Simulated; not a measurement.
# CH₄Si (singlet): correlated methods under varied settings at scale of all distances = 1.122

What do other methods and options give for CH₄Si (singlet) at this geometry, and how long do they take?

Method: the settings change from run to run; program: unnamed code, Gaussian basis.

21 further runs of the same task are left out: 1 for a mislabelled method, 18 that didn't finish, 2 set aside as unsound or not needed.

## 1. The system

The geometry derives from a PBE0/def2-TZVP stationary point (not a proven minimum). All distances are scaled together.

6 atoms, charge 0, spin multiplicity 1.

Atoms are counted from 1 here; the program's logs count them from 0.

Bond lengths: Si1–C2 1.906 Å, Si1–H3 1.659 Å, Si1–H4 1.659 Å, C2–H5 1.216 Å, C2–H6 1.216 Å. Angles: C2–Si1–H3 122.7°, C2–Si1–H4 122.7°, H3–Si1–H4 114.7°, Si1–C2–H5 122.2°, Si1–C2–H6 122.2°, H5–C2–H6 115.7°.

## 2. MP2 on UHF/cc-pVDZ

in.yaml reads:

```yaml
crystal:
  periodic: [false, false, false]
  atoms:
    - {symbol: Si, position_ang: [0.000000, 0.000000, 0.594536]}
    - {symbol: C, position_ang: [0.000000, 0.000000, -1.311496]}
    - {symbol: H, position_ang: [0.000000, 1.396280, 1.489599]}
    - {symbol: H, position_ang: [0.000000, -1.396280, 1.489599]}
    - {symbol: H, position_ang: [0.000000, 1.029401, -1.958798]}
    - {symbol: H, position_ang: [0.000000, -1.029401, -1.958798]}
basis:
  gaussian: {orbitals: cc-pVDZ}
magnetization: {spin_polarized: true, initial_magnetization: 0}
correlation: {method: mp2, electrons: all}
```

The run is started by

```bash
$ dft run in.yaml --threads 1 --pin off --events-out ev --progress --plain --max-ram 2393MiB
```

The program printed:

```text
Functional definition: HF
  name "HF"
  cite "Fock, Z. Phys. 61, 126 (1930) doi:10.1007/BF01340294"
  parent pbe
  exchange = exact_x
  correlation = 0
492 factors; integrals over basis functions are off by at most 1.2e-3 eV
mean field evaluation 1: about -8950.4646 eV, gradient 1.6e1 eV
mean field evaluation 2: about -8950.4882 eV, gradient 1.6e1 eV
mean field evaluation 4: about -8952.3670 eV, gradient 1.8e0 eV
mean field evaluation 8: about -8952.4148 eV, gradient 2.1e-1 eV
mean field evaluation 16: about -8952.5826 eV, gradient 1.1e0 eV
mean field evaluation 32: about -8952.8614 eV, gradient 3.5e-1 eV
mean field evaluation 64: about -8952.8657 eV, gradient 1.6e-6 eV
mean field -8952.86567522 eV, -329.0117450939 hartree, gradient 4.0e-6 eV, S^2 0.663250; 5 other end points of the search recorded, 0 dependent functions left out
reference -8952.86567522 eV, -329.0117450939 hartree; 12, 12 occupied and 40, 40 virtual orbitals, 492 factors
second order -6.25826590 eV of doubles, -0.00000000 eV of singles
Total energy: -8959.12394112 eV, -329.2417321237 hartree
```

Wall time 1 s (1 thread of Arm Neoverse V1, shared host).

From the report: ⟨S²⟩ of the determinant 0.663 (pure singlet: 0.00). The determinant is far from a pure spin state, so its energy mixes those of several spin states (harmless only where they are near-degenerate, as at dissociation).

## 3. CCSD on UHF/cc-pVDZ

Changes to in.yaml since step 2:

```diff
@@ -12,2 +12,2 @@
 magnetization: {spin_polarized: true, initial_magnetization: 0}
-correlation: {method: mp2, electrons: all}
+correlation: {method: ccsd, electrons: outside_noble_gas}
```

Launched as before.

The program printed:

```text
Functional definition: HF
  name "HF"
  cite "Fock, Z. Phys. 61, 126 (1930) doi:10.1007/BF01340294"
  parent pbe
  exchange = exact_x
  correlation = 0
492 factors; integrals over basis functions are off by at most 1.2e-3 eV
mean field evaluation 1: about -8950.4646 eV, gradient 1.6e1 eV
mean field evaluation 2: about -8950.4882 eV, gradient 1.6e1 eV
mean field evaluation 4: about -8952.3670 eV, gradient 1.8e0 eV
mean field evaluation 8: about -8952.4148 eV, gradient 2.1e-1 eV
mean field evaluation 16: about -8952.5826 eV, gradient 1.1e0 eV
mean field evaluation 32: about -8952.8614 eV, gradient 3.5e-1 eV
mean field evaluation 64: about -8952.8407 eV, gradient 1.0e0 eV
mean field evaluation 96: about -8950.6928 eV, gradient 1.4e1 eV
mean field evaluation 128: about -8951.3005 eV, gradient 8.9e0 eV
mean field evaluation 160: about -8950.1815 eV, gradient 6.2e0 eV
mean field evaluation 192: about -8949.0578 eV, gradient 1.7e-3 eV
mean field -8952.86567522 eV, -329.0117450939 hartree, gradient 4.0e-6 eV, S^2 0.663250; 6 other end points of the search recorded, 0 dependent functions left out
determinant -8952.86567522 eV, -329.0117450939 hartree, with singles and doubles -8960.35464810 eV, -329.2869597710 hartree
determinant -8952.41603247 eV, -328.9952210276 hartree, with singles and doubles -8960.42216650 eV, -329.2894410266 hartree
6 core orbitals not correlated: weight in the atoms' cores, before any rotation towards them, 1.000 or more for the frozen orbitals, at most 0.000 for the correlated occupied ones
reference -8952.86567522 eV, -329.0117450939 hartree; 6, 6 occupied and 40, 40 virtual orbitals, 492 factors
second order -6.02014221 eV of doubles, -0.00000000 eV of singles
cycle   1  -7.48863280 eV  change    3.4e-4 eV  update   5.3e-3
cycle   2  -7.49336300 eV  change   -4.7e-3 eV  update   3.7e-3
cycle   3  -7.49540502 eV  change   -2.0e-3 eV  update   2.3e-3
cycle   4  -7.49959728 eV  change   -4.2e-3 eV  update   1.6e-3
cycle   5  -7.50538600 eV  change   -5.8e-3 eV  update   9.4e-4
cycle   6  -7.50876216 eV  change   -3.4e-3 eV  update   4.2e-4
cycle   7  -7.50889801 eV  change   -1.4e-4 eV  update   1.3e-4
cycle   8  -7.50883311 eV  change    6.5e-5 eV  update   5.0e-5
cycle   9  -7.50881575 eV  change    1.7e-5 eV  update   1.7e-5
cycle  10  -7.50881016 eV  change    5.6e-6 eV  update   6.1e-6
Total energy: -8960.37448538 eV, -329.2876887776 hartree
```

Wall time 3.3 s (1 thread of Arm Neoverse V1, shared host).

From the report: ⟨S²⟩ of the determinant 0.663 (pure singlet: 0.00); correlation -7.5088 eV; T1 0.078; largest double amplitude 0.21. The determinant is far from a pure spin state, so its energy mixes those of several spin states (harmless only where they are near-degenerate, as at dissociation).

## 4. CISD/cc-pVDZ

Changes to in.yaml since step 3:

```diff
@@ -10,4 +10,3 @@
 basis:
-  gaussian: {orbitals: cc-pVDZ}
-magnetization: {spin_polarized: true, initial_magnetization: 0}
-correlation: {method: ccsd, electrons: outside_noble_gas}
+  gaussian: {orbitals: cc-pVDZ, fitting: {mean_field: def2-universal-jkfit}}
+correlation: {active_space: {ras: {orbitals: [12, 0, 40], electrons: 24, max_holes: 2, max_particles: 2}, fixed_orbitals: true}}
```

Launched as before.

The program printed:

```text
Functional definition: HF
  name "HF"
  cite "Fock, Z. Phys. 61, 126 (1930) doi:10.1007/BF01340294"
  parent pbe
  exchange = exact_x
  correlation = 0
275 factors; integrals over basis functions are off by at most 4.4e-1 eV
mean field evaluation 1: about -8950.4909 eV, gradient 2.3e1 eV
mean field evaluation 2: about -8951.5176 eV, gradient 1.7e1 eV
mean field evaluation 4: about -8952.4128 eV, gradient 5.8e-1 eV
mean field evaluation 8: about -8952.4177 eV, gradient 1.6e-6 eV
mean field -8952.41772383 eV, -328.9952831842 hartree, gradient 1.6e-6 eV, S^2 0.000000; 0 other end points of the search recorded, 0 dependent functions left out
reference -8952.41772383 eV, -328.9952831842 hartree; 12, 12 occupied and 40, 40 virtual orbitals, 275 factors
state -8959.75844552 eV, -329.2650497305 hartree
Total energy: -8959.75844552 eV, -329.2650497305 hartree
```

It took 7.5 s on 1 thread of Arm Neoverse V1, shared host.

From the report: 91,397 determinants.

## 5. CISD/cc-pVDZ

Changes to in.yaml since step 4:

```diff
@@ -10,3 +10,5 @@
 basis:
-  gaussian: {orbitals: cc-pVDZ, fitting: {mean_field: def2-universal-jkfit}}
-correlation: {active_space: {ras: {orbitals: [12, 0, 40], electrons: 24, max_holes: 2, max_particles: 2}, fixed_orbitals: true}}
+  gaussian: {orbitals: cc-pVDZ}
+correlation: {active_space: {ras: {orbitals: [6, 0, 40], electrons: 12, max_holes: 2, max_particles: 2}, fixed_orbitals: true}}
+scf: {lower_state_search: off}
+output: {forces: true}
```

Same command.

The program printed:

```text
Functional definition: HF
  name "HF"
  cite "Fock, Z. Phys. 61, 126 (1930) doi:10.1007/BF01340294"
  parent pbe
  exchange = exact_x
  correlation = 0
these checks for a lower state are left out or cut short: starts, cluster_reference, orbital_swaps, neighbouring_geometries, increment
492 factors; integrals over basis functions are off by at most 1.2e-3 eV
mean field evaluation 1: about -8950.4878 eV, gradient 2.3e1 eV
mean field evaluation 2: about -8950.4884 eV, gradient 2.3e1 eV
mean field evaluation 4: about -8952.3678 eV, gradient 2.5e0 eV
mean field evaluation 8: about -8952.4160 eV, gradient 1.9e-3 eV
mean field -8952.41603247 eV, -328.9952210276 hartree, gradient 2.3e-6 eV, S^2 0.000000; 0 other end points of the search recorded, 0 dependent functions left out
reference -8952.41603247 eV, -328.9952210276 hartree; 12, 12 occupied and 40, 40 virtual orbitals, 492 factors
state -8959.56385360 eV, -329.2578986092 hartree
the calculation of the forces begins
Total energy: -8959.56385360 eV, -329.2578986092 hartree
Atom 0 at     0.000000     0.000000     0.594536 Å, force     0.000000     0.000000    -1.781707 eV/Å
Atom 1 at     0.000000     0.000000    -1.311496 Å, force    -0.000000    -0.000000     0.865892 eV/Å
Atom 2 at     0.000000     1.396280     1.489599 Å, force    -0.000000    -2.060981    -1.361195 eV/Å
Atom 3 at     0.000000    -1.396280     1.489599 Å, force    -0.000000     2.060981    -1.361195 eV/Å
Atom 4 at     0.000000     1.029401    -1.958798 Å, force     0.000000    -2.693215     1.819103 eV/Å
Atom 5 at     0.000000    -1.029401    -1.958798 Å, force     0.000000     2.693215     1.819103 eV/Å
Dipole moment:     0.000000     0.000000     0.109941 e Å
Checks for a lower state left out: starts, cluster_reference, orbital_swaps, neighbouring_geometries, increment
```

It took 2.4 s on 1 thread of Arm Neoverse V1, shared host.

From the report: 22,151 determinants.

## 6. CCSDT on RHF/6-31G

Changes to in.yaml since step 5:

```diff
@@ -10,5 +10,6 @@
 basis:
-  gaussian: {orbitals: cc-pVDZ}
-correlation: {active_space: {ras: {orbitals: [6, 0, 40], electrons: 12, max_holes: 2, max_particles: 2}, fixed_orbitals: true}}
-scf: {lower_state_search: off}
+  gaussian: {orbitals: 6-31G}
+magnetization: {spin_polarized: false}
+correlation: {method: ccsdt, electrons: outside_noble_gas}
+accuracy: high
 output: {forces: true}
```

Same command.

The program printed:

```text
Functional definition: HF
  name "HF"
  cite "Fock, Z. Phys. 61, 126 (1930) doi:10.1007/BF01340294"
  parent pbe
  exchange = exact_x
  correlation = 0
726 factors; integrals over basis functions are off by at most 3.7e-9 eV
mean field evaluation 1: about -8949.1055 eV, gradient 1.9e1 eV
mean field evaluation 2: about -8949.1053 eV, gradient 1.9e1 eV
mean field evaluation 4: about -8950.4474 eV, gradient 1.9e0 eV
mean field evaluation 8: about -8950.4828 eV, gradient 1.2e-3 eV
mean field evaluation 16: about -8950.4470 eV, gradient 1.9e0 eV
mean field -8950.48277174 eV, -328.9241750062 hartree, gradient 2.1e-8 eV, S^2 0.000000; 0 other end points of the search recorded, 0 dependent functions left out; unrestricted orbitals would lower it
6 core orbitals not correlated: weight in the atoms' cores, before any rotation towards them, 1.000 or more for the frozen orbitals, at most 0.000 for the correlated occupied ones
reference -8950.48277174 eV, -328.9241750062 hartree; 6, 6 occupied and 18, 18 virtual orbitals, 726 factors
second order -4.76092998 eV of doubles, -0.00000000 eV of singles
cycle   1  -5.17630312 eV  change   -4.2e-1 eV  update   1.0e-1
cycle   2  -5.63595503 eV  change   -4.6e-1 eV  update   5.5e-2
cycle   3  -5.88114822 eV  change   -2.5e-1 eV  update   2.8e-2
cycle   4  -5.89601313 eV  change   -1.5e-2 eV  update   1.0e-2
cycle   5  -5.90435279 eV  change   -8.3e-3 eV  update   4.9e-3
cycle   6  -5.90530949 eV  change   -9.6e-4 eV  update   1.5e-3
cycle   7  -5.90505344 eV  change    2.6e-4 eV  update   5.3e-4
cycle   8  -5.90488669 eV  change    1.7e-4 eV  update   1.9e-4
cycle   9  -5.90498660 eV  change   -1.0e-4 eV  update   6.8e-5
cycle  10  -5.90498049 eV  change    6.1e-6 eV  update   2.5e-5
cycle  11  -5.90498230 eV  change   -1.8e-6 eV  update   1.0e-5
cycle  12  -5.90498310 eV  change   -8.0e-7 eV  update   3.4e-6
cycle  13  -5.90498276 eV  change    3.4e-7 eV  update   1.4e-6
cycle  14  -5.90498457 eV  change   -1.8e-6 eV  update   5.5e-7
cycle  15  -5.90498472 eV  change   -1.5e-7 eV  update   2.2e-7
cycle  16  -5.90498497 eV  change   -2.4e-7 eV  update   1.1e-7
cycle  17  -5.90498500 eV  change   -3.3e-8 eV  update   5.5e-8
cycle  18  -5.90498498 eV  change    1.9e-8 eV  update   3.2e-8
cycle  19  -5.90498499 eV  change   -7.7e-9 eV  update   7.3e-8
cycle  20  -5.90498498 eV  change    1.3e-8 eV  update   2.7e-8
cycle  21  -5.90498500 eV  change   -2.2e-8 eV  update   1.5e-8
cycle  22  -5.90498501 eV  change   -1.6e-8 eV  update   7.9e-9
cycle  23  -5.90498503 eV  change   -1.8e-8 eV  update   4.3e-9
cycle  24  -5.90498504 eV  change   -7.5e-9 eV  update   1.6e-9
cycle  25  -5.90498504 eV  change   -1.4e-9 eV  update  4.7e-10
cycle  26  -5.90498504 eV  change  -2.9e-10 eV  update  1.7e-10
the calculation of the forces begins
Total energy: -8956.38775678 eV, -329.1411792039 hartree
Atom 0 at     0.000000     0.000000     0.594536 Å, force     0.000000    -0.000000    -0.820075 eV/Å
Atom 1 at     0.000000     0.000000    -1.311496 Å, force     0.000000    -0.000000    -0.397888 eV/Å
Atom 2 at     0.000000     1.396280     1.489599 Å, force    -0.000000    -1.474898    -1.027386 eV/Å
Atom 3 at     0.000000    -1.396280     1.489599 Å, force    -0.000000     1.474898    -1.027386 eV/Å
Atom 4 at     0.000000     1.029401    -1.958798 Å, force    -0.000000    -2.472172     1.636367 eV/Å
Atom 5 at     0.000000    -1.029401    -1.958798 Å, force    -0.000000     2.472172     1.636367 eV/Å
Dipole moment:    -0.000000    -0.000000    -0.006624 e Å
```

It took 7 s on 1 thread of Arm Neoverse V1, shared host.

From the report: correlation -5.9050 eV; T1 0.014; largest double amplitude 0.26.

(Part 1 of 2 ends here.)
